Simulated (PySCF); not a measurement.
PySCF input file for C2H, SMILES C#[C] (connectivity only; charge and spin as stated), charge +1, multiplicity 1, CAM-B3LYP/def2-TZVPD. Geometry optimised at B3LYP-D3(BJ)/def2-TZVPD. The spin state was assumed, not searched. The isomer is the one that the SMILES or the coordinates give; other isomers of the formula were not compared.

```python
import numpy as np
from pyscf import gto, scf, dft, lo
from pyscf.data import radii
from pyscf.prop.polarizability import rks as pol

mol = gto.M(
    atom='''
    C     0.04401578   -0.78892352   -0.00000000
    C    -0.10252884    0.53404995    0.00000000
    H     0.35107838    1.52924145   -0.00000000
    ''',
    basis='def2-TZVPD',
    charge=1,
    spin=0,
    symmetry=True,
    max_memory=1600,
    verbose=4,
)
mf = dft.RKS(mol, xc='cam-b3lyp').density_fit(auxbasis='def2-universal-jkfit')
mf.grids.level = 3
mf.conv_tol = 1e-10
mf.max_cycle = 100
mf.kernel()
mf.analyze()

# [left out here: the lines that compute and print the populations, bond orders and multipoles]
```

It prints:

```
PySCF version 2.14.0

[INPUT] verbose = 4
[INPUT] num. atoms = 3
[INPUT] num. electrons = 12
[INPUT] charge = 1
[INPUT] spin (= nelec alpha-beta = 2S) = 0
[INPUT] symmetry True subgroup None
[INPUT] Mole.unit = angstrom
[INPUT] Symbol           X                Y                Z      unit          X                Y                Z       unit  Magmom
[INPUT]  1 C      0.044015780000  -0.788923520000   0.000000000000 AA    0.083177769359  -1.490849386028   0.000000000000 Bohr   0.0
[INPUT]  2 C     -0.102528840000   0.534049950000   0.000000000000 AA   -0.193751427469   1.009208142338   0.000000000000 Bohr   0.0
[INPUT]  3 H      0.351078380000   1.529241450000   0.000000000000 AA    0.663441986456   2.889847518833   0.000000000000 Bohr   0.0

nuclear repulsion = 18.5729829761025
point group symmetry = Cs
symmetry origin: [2.90727096e-09 4.36090644e-09 0.00000000e+00]
symmetry axis x: [1.00000000e+00 3.28452904e-09 0.00000000e+00]
symmetry axis y: [-3.28452904e-09  1.00000000e+00  0.00000000e+00]
symmetry axis z: [0. 0. 1.]
num. orbitals of irrep A' = 57
num. orbitals of irrep A" = 26
number of shells = 31
number of NR pGTOs = 115
number of NR cGTOs = 83
basis = def2-TZVPD
ecp = {}


******** <class 'pyscf.df.df_jk.DFSymAdaptedRKS'> ********
method = DFSymAdaptedRKS
initial guess = minao
damping factor = 0
level_shift factor = 0
DIIS = <class 'pyscf.scf.diis.CDIIS'>
diis_start_cycle = 1
diis_space = 8
diis_damp = 0
SCF conv_tol = 1e-10
SCF conv_tol_grad = None
SCF max_cycles = 100
direct_scf = False
XC library pyscf.dft.libxc version 7.1.2
    S. Lehtola, C. Steigemann, M. J. T. Oliveira, and M. A. L. Marques,  SoftwareX 7, 1–5 (2018)
XC functionals = cam-b3lyp
    T. Yanai, D. P. Tew, and N. C. Handy,  Chem. Phys. Lett. 393, 51 (2004)
radial grids:
    Treutler-Ahlrichs [JCP 102, 346 (1995); DOI:10.1063/1.469408] (M4) radial grids

becke partition: Becke, JCP 88, 2547 (1988); DOI:10.1063/1.454033
pruning grids: <function nwchem_prune>
grids dens level: 3
symmetrized grids: True
atomic radii adjust function: <function treutler_atomic_radii_adjust>
small_rho_cutoff = 0
Freeze 0 electrons in irreps []
    12 free electrons in irreps A' A"
Set gradient conv threshold to 1e-05
Initial guess from minao.
tot grids = 38048
******** <class 'pyscf.df.df.DF'> ********
auxbasis = def2-universal-jkfit
Create RSH-DF object <pyscf.df.df.DF object> for omega=0.33
******** <class 'pyscf.df.df.DF'> ********
auxbasis = auxmol.basis = def2-universal-jkfit
init E= -76.5198667947401
HOMO (A") = -0.285623425996309  LUMO (A') = -0.279487138639865  gap/eV = 0.16698
cycle= 1 E= -76.0555798747762  delta_E= 0.464  |g|= 0.371  |ddm|= 1.39
HOMO (A') = -0.798570896624234  LUMO (A') = -0.614544111125479  gap/eV = 5.00762
cycle= 2 E= -76.0979407154426  delta_E= -0.0424  |g|= 0.193  |ddm|= 0.456
HOMO (A") = -0.721922845555556  LUMO (A') = -0.537157835739681  gap/eV = 5.02771
cycle= 3 E= -76.1050866957795  delta_E= -0.00715  |g|= 0.0818  |ddm|= 0.21
HOMO (A") = -0.718264711242593  LUMO (A') = -0.529607603487765  gap/eV = 5.13362
cycle= 4 E= -76.1064445676973  delta_E= -0.00136  |g|= 0.0385  |ddm|= 0.0775
HOMO (A") = -0.716646055812178  LUMO (A') = -0.52785031506755  gap/eV = 5.13739
cycle= 5 E= -76.1069491943983  delta_E= -0.000505  |g|= 0.00753  |ddm|= 0.0392
HOMO (A") = -0.716534124312289  LUMO (A') = -0.527494767127337  gap/eV = 5.14402
cycle= 6 E= -76.1070077268069  delta_E= -5.85e-05  |g|= 0.00428  |ddm|= 0.0149
HOMO (A") = -0.716874771169181  LUMO (A') = -0.527505431346857  gap/eV = 5.15300
cycle= 7 E= -76.1070417031137  delta_E= -3.4e-05  |g|= 0.00212  |ddm|= 0.0129
HOMO (A") = -0.71721441944875  LUMO (A') = -0.527569267597773  gap/eV = 5.16051
cycle= 8 E= -76.1070569843189  delta_E= -1.53e-05  |g|= 0.000411  |ddm|= 0.0153
HOMO (A") = -0.717213569844703  LUMO (A') = -0.527564613217301  gap/eV = 5.16061
cycle= 9 E= -76.1070572226903  delta_E= -2.38e-07  |g|= 8.24e-05  |ddm|= 0.00175
HOMO (A") = -0.717222965618777  LUMO (A') = -0.527562778083787  gap/eV = 5.16092
cycle= 10 E= -76.1070572298064  delta_E= -7.12e-09  |g|= 1.58e-05  |ddm|= 0.000392
HOMO (A") = -0.717220162975995  LUMO (A') = -0.527559989437073  gap/eV = 5.16092
cycle= 11 E= -76.1070572301074  delta_E= -3.01e-10  |g|= 1.93e-06  |ddm|= 6.45e-05
HOMO (A") = -0.71722018405741  LUMO (A') = -0.527559894742957  gap/eV = 5.16092
cycle= 12 E= -76.1070572301105  delta_E= -3.15e-12  |g|= 5.43e-07  |ddm|= 6.41e-06
HOMO (A") = -0.717220320135475  LUMO (A') = -0.527560089095555  gap/eV = 5.16092
Extra cycle  E= -76.1070572301106  delta_E= -5.68e-14  |g|= 6.61e-07  |ddm|= 1.65e-06
converged SCF energy = -76.1070572301106
**** SCF Summaries ****
Total Energy =                         -76.107057230110598
Nuclear Repulsion Energy =              18.572982976102473
One-electron Energy =                 -133.897228824153103
Two-electron Energy =                   39.217188617940018
Two-electron Coulomb Energy =           49.832233963516749
DFT Exchange-Correlation Energy =      -10.615045345576732
HOMO-LUMO gap [eV] =                     5.160917759469632
Wave-function symmetry = A'
occupancy for each irrep:     A'   A"
                               5    1
**** MO energy ****
MO #1 (A' #1), energy= -10.7272207662081 occ= 2
MO #2 (A' #2), energy= -10.7169449165631 occ= 2
MO #3 (A' #3), energy= -1.21894414569733 occ= 2
MO #4 (A' #4), energy= -0.968760101247454 occ= 2
MO #5 (A' #5), energy= -0.727861088711691 occ= 2
MO #6 (A" #1), energy= -0.717220320135475 occ= 2
MO #7 (A' #6), energy= -0.527560089095555 occ= 0
MO #8 (A' #7), energy= -0.307220948464991 occ= 0
MO #9 (A" #2), energy= -0.285175565540353 occ= 0
MO #10 (A' #8), energy= -0.148047719784554 occ= 0
MO #11 (A' #9), energy= -0.124335540103122 occ= 0
MO #12 (A' #10), energy= -0.0587696562812532 occ= 0
MO #13 (A' #11), energy= -0.0362426996939647 occ= 0
MO #14 (A" #3), energy= -0.0283075279125554 occ= 0
MO #15 (A' #12), energy= -0.0111718364958477 occ= 0
MO #16 (A" #4), energy= -0.010185455426477 occ= 0
MO #17 (A' #13), energy= 0.0186771124071763 occ= 0
MO #18 (A' #14), energy= 0.0242006792534032 occ= 0
MO #19 (A" #5), energy= 0.0375388679324079 occ= 0
MO #20 (A' #15), energy= 0.0781603491781282 occ= 0
MO #21 (A' #16), energy= 0.0931752484712162 occ= 0
MO #22 (A' #17), energy= 0.104760479864351 occ= 0
MO #23 (A" #6), energy= 0.112125965760717 occ= 0
MO #24 (A' #18), energy= 0.120543828857401 occ= 0
MO #25 (A" #7), energy= 0.126491697583467 occ= 0
MO #26 (A' #19), energy= 0.186822074245974 occ= 0
MO #27 (A' #20), energy= 0.223665263266554 occ= 0
MO #28 (A" #8), energy= 0.231557615447421 occ= 0
MO #29 (A' #21), energy= 0.242038596080912 occ= 0
MO #30 (A' #22), energy= 0.303230239833404 occ= 0
MO #31 (A' #23), energy= 0.334328643752691 occ= 0
MO #32 (A" #9), energy= 0.344096124660717 occ= 0
MO #33 (A' #24), energy= 0.392586677680871 occ= 0
MO #34 (A' #25), energy= 0.474691297722543 occ= 0
MO #35 (A' #26), energy= 0.511080176025865 occ= 0
MO #36 (A" #10), energy= 0.512651277338637 occ= 0
MO #37 (A' #27), energy= 0.522231713331109 occ= 0
MO #38 (A" #11), energy= 0.598916136870369 occ= 0
MO #39 (A' #28), energy= 0.668076668825496 occ= 0
MO #40 (A' #29), energy= 0.748213014640804 occ= 0
MO #41 (A" #12), energy= 0.749725067983279 occ= 0
MO #42 (A' #30), energy= 0.813577436667796 occ= 0
MO #43 (A" #13), energy= 0.879915726600548 occ= 0
MO #44 (A' #31), energy= 1.00921784490318 occ= 0
MO #45 (A' #32), energy= 1.07832657864495 occ= 0
MO #46 (A" #14), energy= 1.14472287685493 occ= 0
MO #47 (A' #33), energy= 1.22390418891379 occ= 0
MO #48 (A' #34), energy= 1.33464676507849 occ= 0
MO #49 (A' #35), energy= 1.45637123290897 occ= 0
MO #50 (A" #15), energy= 1.50104120091904 occ= 0
MO #51 (A' #36), energy= 1.53436744922259 occ= 0
MO #52 (A' #37), energy= 1.55338995892186 occ= 0
MO #53 (A' #38), energy= 1.71912750255121 occ= 0
MO #54 (A" #16), energy= 1.72649087789507 occ= 0
MO #55 (A' #39), energy= 2.01068373053982 occ= 0
MO #56 (A' #40), energy= 2.09934082085069 occ= 0
MO #57 (A" #17), energy= 2.2200990540229 occ= 0
MO #58 (A' #41), energy= 2.230981601948 occ= 0
MO #59 (A" #18), energy= 2.2595682387987 occ= 0
MO #60 (A' #42), energy= 2.33768607646256 occ= 0
MO #61 (A" #19), energy= 2.38963169497454 occ= 0
MO #62 (A' #43), energy= 2.45223166825719 occ= 0
MO #63 (A' #44), energy= 2.51316743622193 occ= 0
MO #64 (A" #20), energy= 2.59238671906424 occ= 0
MO #65 (A' #45), energy= 2.61949618069648 occ= 0
MO #66 (A' #46), energy= 2.67157538462378 occ= 0
MO #67 (A" #21), energy= 2.77186734997883 occ= 0
MO #68 (A" #22), energy= 2.79555072564303 occ= 0
MO #69 (A' #47), energy= 2.82179806540139 occ= 0
MO #70 (A" #23), energy= 2.85233156252728 occ= 0
MO #71 (A' #48), energy= 2.85702512936315 occ= 0
MO #72 (A' #49), energy= 3.01484587834011 occ= 0
MO #73 (A" #24), energy= 3.15896687618842 occ= 0
MO #74 (A' #50), energy= 3.16994726065212 occ= 0
MO #75 (A' #51), energy= 3.25640197646303 occ= 0
MO #76 (A" #25), energy= 3.31743114688203 occ= 0
MO #77 (A' #52), energy= 3.82869333761344 occ= 0
MO #78 (A' #53), energy= 4.02977437320964 occ= 0
MO #79 (A" #26), energy= 4.10020726562386 occ= 0
MO #80 (A' #54), energy= 4.32049132366807 occ= 0
MO #81 (A' #55), energy= 4.53598719263149 occ= 0
MO #82 (A' #56), energy= 21.5063223304746 occ= 0
MO #83 (A' #57), energy= 21.9952829708523 occ= 0
 ** Mulliken pop on meta-lowdin orthogonal AOs  **
 ** Mulliken pop  **
pop of  0 C 1s            1.99990
pop of  0 C 2s            1.52529
pop of  0 C 3s            0.00808
pop of  0 C 4s            0.00070
pop of  0 C 5s            0.00052
pop of  0 C 6s            0.00013
pop of  0 C 2px           0.19379
pop of  0 C 2py           0.97150
pop of  0 C 2pz           0.85442
pop of  0 C 3px           0.00210
pop of  0 C 3py           0.00611
pop of  0 C 3pz           0.00412
pop of  0 C 4px           0.00001
pop of  0 C 4py           0.00179
pop of  0 C 4pz           0.00001
pop of  0 C 3dxy          0.00286
pop of  0 C 3dyz          0.00495
pop of  0 C 3dz^2         0.00256
pop of  0 C 3dxz          0.00030
pop of  0 C 3dx2-y2       0.00611
pop of  0 C 4dxy          0.00007
pop of  0 C 4dyz          0.00003
pop of  0 C 4dz^2         0.00014
pop of  0 C 4dxz          0.00000
pop of  0 C 4dx2-y2       0.00054
pop of  0 C 5dxy          0.00001
pop of  0 C 5dyz          0.00014
pop of  0 C 5dz^2         0.00013
pop of  0 C 5dxz          0.00000
pop of  0 C 5dx2-y2       0.00054
pop of  0 C 4f-3          0.00047
pop of  0 C 4f-2          0.00000
pop of  0 C 4f-1          0.00040
pop of  0 C 4f+0          0.00015
pop of  0 C 4f+1          0.00001
pop of  0 C 4f+2          0.00010
pop of  0 C 4f+3          0.00004
pop of  1 C 1s            1.99990
pop of  1 C 2s            1.14634
pop of  1 C 3s            0.00931
pop of  1 C 4s            0.00040
pop of  1 C 5s            0.00011
pop of  1 C 6s            0.00007
pop of  1 C 2px           0.30053
pop of  1 C 2py           1.08847
pop of  1 C 2pz           1.12857
pop of  1 C 3px           0.00065
pop of  1 C 3py           0.01056
pop of  1 C 3pz           0.00210
pop of  1 C 4px           0.00026
pop of  1 C 4py           0.00064
pop of  1 C 4pz           0.00012
pop of  1 C 3dxy          0.00181
pop of  1 C 3dyz          0.00211
pop of  1 C 3dz^2         0.00193
pop of  1 C 3dxz          0.00025
pop of  1 C 3dx2-y2       0.00388
pop of  1 C 4dxy          0.00007
pop of  1 C 4dyz          0.00029
pop of  1 C 4dz^2         0.00005
pop of  1 C 4dxz          0.00001
pop of  1 C 4dx2-y2       0.00022
pop of  1 C 5dxy          0.00023
pop of  1 C 5dyz          0.00068
pop of  1 C 5dz^2         0.00014
pop of  1 C 5dxz          0.00000
pop of  1 C 5dx2-y2       0.00021
pop of  1 C 4f-3          0.00122
pop of  1 C 4f-2          0.00000
pop of  1 C 4f-1          0.00161
pop of  1 C 4f+0          0.00057
pop of  1 C 4f+1          0.00014
pop of  1 C 4f+2          0.00041
pop of  1 C 4f+3          0.00094
pop of  2 H 1s            0.68582
pop of  2 H 2s            0.01116
pop of  2 H 3s            0.00586
pop of  2 H 2px           0.00033
pop of  2 H 2py           0.00169
pop of  2 H 2pz           0.00005
pop of  2 H 3px           0.00010
pop of  2 H 3py           0.00154
pop of  2 H 3pz           0.00062
 [note: PySCF takes these on meta-Lowdin orbitals]
 ** Mulliken atomic charges  **
charge of    0C =      0.41198
charge of    1C =      0.29520
charge of    2H =      0.29282

WARN: System has nonzero charge 1; the dipole moment is origin-dependent.
Location of origin: [0. 0. 0.]

Dipole moment(X, Y, Z, Debye): -0.69555,  1.96950,  0.00000
Mulliken charges [0.3203 0.2654 0.4143] spin [0. 0. 0.]
lowdin charges [0.4788 0.3949 0.1264] spin [0. 0. 0.]
meta_lowdin charges [0.412  0.2952 0.2928] spin [0. 0. 0.]
IAO charges [0.426  0.2461 0.3278] spin [0. 0. 0.]
bond order C1-C2: Mayer 2.025, Wiberg (Lowdin) 2.802
bond order C1-H3: Mayer 0.013, Wiberg (Lowdin) 0.269
bond order C2-H3: Mayer 0.784, Wiberg (Lowdin) 0.936
dipole / D [-0.6956  1.9695  0.    ] traceless quadrupole (Buckingham) / D A [[-0.2951  2.0948  0.    ]
 [ 2.0948  4.8106  0.    ]
 [ 0.      0.     -4.5155]]
ESP charges [0.2153 0.6041 0.1806]
Isotropic polarizability 27.9124002327
Polarizability anisotropy 26.1831501243
```

The run converged.
